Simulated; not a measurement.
**BSiH (singlet): one geometry, many settings at distance Si1–B2 = 2.357 Å**

Aim: run BSiH (singlet) at one geometry under a spread of methods and options, and see what each costs and gives.

Method: the settings change from run to run; program: unnamed code, Gaussian basis.

26 further runs of the same task are left out: 2 for a known fault of the program, 17 that didn't finish, 7 set aside as unsound or not needed.

### 1 The system

The geometry derives from a PBE0/def2-TZVP stationary point (not a proven minimum). One bond is set to the value named and the two fragments are kept rigid.

3 atoms, charge 0, spin multiplicity 1.

Atoms are counted from 1 here; the program's logs count them from 0.

Bond lengths: B2–H3 1.186 Å.

### 2 MP2 on RHF/6-31G

The input, in.yaml:

```yaml
crystal:
  periodic: [false, false, false]
  atoms:
    - {symbol: Si, position_ang: [0.000000, 0.000000, 1.966655]}
    - {symbol: B, position_ang: [0.000000, 0.000000, -0.390345]}
    - {symbol: H, position_ang: [0.000000, 0.000000, -1.576311]}
basis:
  gaussian: {orbitals: 6-31G, fitting: {mean_field: def2-universal-jkfit}}
magnetization: {spin_polarized: false}
correlation: {method: mp2, electrons: outside_noble_gas}
output: {forces: true}
```

On the command line:

```bash
$ dft run in.yaml --threads 1 --pin off --events-out ev --progress --plain --max-ram 2393MiB
```

Standard output:

```text
Functional definition: HF
  name "HF"
  cite "Fock, Z. Phys. 61, 126 (1930) doi:10.1007/BF01340294"
  parent pbe
  exchange = exact_x
  correlation = 0
221 factors; integrals over basis functions are off by at most 4.5e-2 eV
mean field evaluation 1: about -8542.6493 eV, gradient 9.5e0 eV
mean field evaluation 2: about -8543.1286 eV, gradient 4.2e0 eV
mean field evaluation 4: about -8543.2385 eV, gradient 1.3e-1 eV
mean field evaluation 8: about -8543.2386 eV, gradient 2.3e-6 eV
mean field evaluation 16: about -8543.2386 eV, gradient 1.1e-4 eV
mean field evaluation 32: about -8537.1633 eV, gradient 3.4e0 eV
mean field -8543.23859196 eV, -313.9582274395 hartree, gradient 2.3e-6 eV, S^2 0.000000; 5 other end points of the search recorded, 0 dependent functions left out; unrestricted orbitals would lower it
6 core orbitals not correlated: weight in the atoms' cores, before any rotation towards them, 1.000 or more for the frozen orbitals, at most 0.000 for the correlated occupied ones
reference -8543.23859196 eV, -313.9582274395 hartree; 4, 4 occupied and 14, 14 virtual orbitals, 221 factors
second order -2.53187443 eV of doubles, -0.00000000 eV of singles
the calculation of the forces begins
Total energy: -8545.77046639 eV, -314.0512721087 hartree
Atom 0 at     0.000000     0.000000     1.966655 Å, force    -0.000000     0.000000    -3.737681 eV/Å
Atom 1 at     0.000000     0.000000    -0.390345 Å, force     0.000000    -0.000000     3.987482 eV/Å
Atom 2 at     0.000000     0.000000    -1.576311 Å, force    -0.000000     0.000000    -0.249801 eV/Å
Dipole moment:    -0.000000     0.000000    -0.065114 e Å
```

Wall time 0.18 s (1 thread of Arm Neoverse V2, shared host).

### 3 CCSD on UHF/STO-3G

The input, in.yaml:

```yaml
crystal:
  periodic: [false, false, false]
  atoms:
    - {symbol: Si, position_ang: [0.000000, 0.000000, 1.966655]}
    - {symbol: B, position_ang: [0.000000, 0.000000, -0.390345]}
    - {symbol: H, position_ang: [0.000000, 0.000000, -1.576311]}
basis:
  gaussian: {orbitals: STO-3G}
magnetization: {spin_polarized: true, initial_magnetization: 0}
hamiltonian: {pseudopotentials: {relativity: none}}
correlation: {method: ccsd, electrons: all, diis_vectors: 2}
scf: {lower_state_search: off}
```

The command is unchanged.

Standard output, shortened:

```text
Functional definition: HF
  name "HF"
  cite "Fock, Z. Phys. 61, 126 (1930) doi:10.1007/BF01340294"
  parent pbe
[...]
166 factors; integrals over basis functions are off by at most 1.1e-4 eV
[...]
a density is far from that of the atoms, so the factors are made again for it
171 factors; integrals over basis functions are off by at most 1.2e-5 eV
[...]
mean field -8441.40016579 eV, -310.2157343062 hartree, gradient 1.5e-6 eV, S^2 0.000000; 1 other end points of the search recorded, 0 dependent functions left out
reference -8441.40016579 eV, -310.2157343062 hartree; 10, 10 occupied and 5, 5 virtual orbitals, 171 factors
second order -2.84873181 eV of doubles, -0.00000000 eV of singles
cycle   1  -3.08416353 eV  change   -6.4e-1 eV  update   1.6e-1
[...]
cycle  23  -4.27961121 eV  change    1.9e-6 eV  update   7.8e-6
WARN: these amplitudes may be one of several solutions (largest doubles amplitude 0.47, level shift 2.29 eV)
Total energy: -8445.67977700 eV, -310.3730071174 hartree
Checks for a lower state left out: stability, starts, cluster_reference, orbital_swaps, neighbouring_geometries, increment
```

Wall time 0.39 s (1 thread of Arm Neoverse V2, shared host).

From the report: ⟨S²⟩ of the determinant 0.000 (pure singlet: 0.00); correlation -4.2796 eV; T1 0.068; largest double amplitude 0.47. The report flags that the cluster equations may have other roots.

### 4 CCSDT on RHF/6-31G

The input, in.yaml:

```yaml
crystal:
  periodic: [false, false, false]
  atoms:
    - {symbol: Si, position_ang: [0.000000, 0.000000, 1.966655]}
    - {symbol: B, position_ang: [0.000000, 0.000000, -0.390345]}
    - {symbol: H, position_ang: [0.000000, 0.000000, -1.576311]}
basis:
  gaussian: {orbitals: 6-31G}
magnetization: {spin_polarized: false}
correlation: {method: ccsdt, electrons: valence}
scf: {lower_state_search: off}
```

The command is unchanged.

Standard output, shortened:

```text
Functional definition: HF
  name "HF"
  cite "Fock, Z. Phys. 61, 126 (1930) doi:10.1007/BF01340294"
  parent pbe
[...]
490 factors; integrals over basis functions are off by at most 1.0e-7 eV
[...]
mean field -8543.23825957 eV, -313.9582152244 hartree, gradient 1.6e-6 eV, S^2 0.000000; 0 other end points of the search recorded, 0 dependent functions left out
6 core orbitals not correlated: weight in the atoms' cores, before any rotation towards them, 1.000 or more for the frozen orbitals, at most 0.000 for the correlated occupied ones
reference -8543.23825957 eV, -313.9582152244 hartree; 4, 4 occupied and 14, 14 virtual orbitals, 490 factors
second order -2.53259900 eV of doubles, -0.00000000 eV of singles
cycle   1  -2.97583053 eV  change   -4.4e-1 eV  update   1.4e-1
[...]
cycle  26  -3.66080025 eV  change    3.7e-7 eV  update   2.0e-7
Total energy: -8546.89905982 eV, -314.0927471520 hartree
Checks for a lower state left out: stability, starts, cluster_reference, orbital_swaps, neighbouring_geometries, increment
```

Wall time 0.48 s (1 thread of Arm Neoverse V2, shared host).

From the report: correlation -3.6608 eV; T1 0.058; largest double amplitude 0.38.

### 5 MP2 on UHF/6-31G

Edit in.yaml of step 4 so:

```diff
@@ -8,4 +8,4 @@
   gaussian: {orbitals: 6-31G}
-magnetization: {spin_polarized: false}
-correlation: {method: ccsdt, electrons: valence}
-scf: {lower_state_search: off}
+magnetization: {spin_polarized: true, initial_magnetization: 0}
+correlation: {method: mp2, electrons: outside_noble_gas}
+output: {forces: true}
```

Launched as before.

Standard output, shortened:

```text
Functional definition: HF
  name "HF"
  cite "Fock, Z. Phys. 61, 126 (1930) doi:10.1007/BF01340294"
  parent pbe
[...]
298 factors; integrals over basis functions are off by at most 2.6e-4 eV
[...]
mean field -8544.11344684 eV, -313.9903777633 hartree, gradient 2.0e-6 eV, S^2 1.039348; 21 other end points of the search recorded, 0 dependent functions left out
6 core orbitals not correlated: weight in the atoms' cores, before any rotation towards them, 1.000 or more for the frozen orbitals, at most 0.000 for the correlated occupied ones
reference -8544.11344684 eV, -313.9903777633 hartree; 4, 4 occupied and 14, 14 virtual orbitals, 298 factors
second order -1.83910999 eV of doubles, -0.00000000 eV of singles
[...]
Total energy: -8545.95255683 eV, -314.0579638088 hartree
Atom 0 at     0.000000     0.000000     1.966655 Å, force    -0.000000     0.000000    -3.402592 eV/Å
Atom 1 at     0.000000     0.000000    -0.390345 Å, force    -0.000000    -0.000000     3.686764 eV/Å
Atom 2 at     0.000000     0.000000    -1.576311 Å, force     0.000000     0.000000    -0.284172 eV/Å
Dipole moment:    -0.000000     0.000000    -0.252083 e Å
```

It took 0.69 s on 1 thread of Arm Neoverse V2, shared host.

From the report: ⟨S²⟩ of the determinant 1.039 (pure singlet: 0.00). The determinant is far from a pure spin state, so its energy mixes those of several spin states (harmless only where they are near-degenerate, as at dissociation).

### 6 MRCISD+Q(6,7)/6-31G

The input, in.yaml:

```yaml
crystal:
  periodic: [false, false, false]
  atoms:
    - {symbol: Si, position_ang: [0.000000, 0.000000, 1.966655]}
    - {symbol: B, position_ang: [0.000000, 0.000000, -0.390345]}
    - {symbol: H, position_ang: [0.000000, 0.000000, -1.576311]}
basis:
  gaussian: {orbitals: 6-31G}
correlation: {method: fic_mrcisd_q, electrons: outside_noble_gas, active_space: {window: {electrons: 6, orbitals: 7}}}
accuracy: high
scf: {lower_state_search: off}
```

Launched as before.

Standard output, shortened:

```text
Functional definition: HF
  name "HF"
  cite "Fock, Z. Phys. 61, 126 (1930) doi:10.1007/BF01340294"
  parent pbe
[...]
507 factors; integrals over basis functions are off by at most 2.6e-9 eV
[...]
mean field -8543.23825959 eV, -313.9582152251 hartree, gradient 2.0e-8 eV, S^2 0.000000; 0 other end points of the search recorded, 0 dependent functions left out
reference -8543.23825959 eV, -313.9582152251 hartree; 10, 10 occupied and 14, 14 virtual orbitals, 507 factors
state -8545.54362678 eV, -314.0429359065 hartree
contracted CI cycle   1: correlation 0.00000000 eV, 0.0000000000 hartree, residual 7.61e0 eV
contracted CI cycle   2: correlation -1.30911915 eV, -0.0481092413 hartree, residual 1.51e0 eV
contracted CI cycle   3: correlation -1.36514405 eV, -0.0501681184 hartree, residual 4.36e-1 eV
[...]
contracted CI cycle   6: correlation -1.37016287 eV, -0.0503525566 hartree, residual 1.38e-2 eV
contracted CI cycle   7: correlation -1.37016771 eV, -0.0503527347 hartree, residual 4.31e-3 eV
contracted CI cycle   8: correlation -1.37016818 eV, -0.0503527517 hartree, residual 1.30e-3 eV
contracted CI cycle   9: correlation -1.37016822 eV, -0.0503527532 hartree, residual 3.48e-4 eV
contracted CI cycle  10: correlation -1.37016822 eV, -0.0503527533 hartree, residual 9.48e-5 eV
contracted CI cycle  11: correlation -1.37016822 eV, -0.0503527533 hartree, residual 2.47e-5 eV
contracted CI cycle  12: correlation -1.37016822 eV, -0.0503527533 hartree, residual 6.66e-6 eV
contracted CI cycle  13: correlation -1.37016822 eV, -0.0503527533 hartree, residual 1.81e-6 eV
state -8545.54362678 eV, -314.0429359065 hartree; corrected -8546.96753877 eV, -314.0952637070 hartree
Total energy: -8546.96753877 eV, -314.0952637070 hartree
Checks for a lower state left out: stability, starts, cluster_reference, orbital_swaps, neighbouring_geometries, increment
```

Run time: 1.6 s. Hardware: 1 thread of Arm Neoverse V2, shared host.

From the report: 296 determinants; active occupations 1.97, 1.92, 0.92, 0.92, 0.11, 0.11, 0.06.

(Continued in part 2 of 2.)
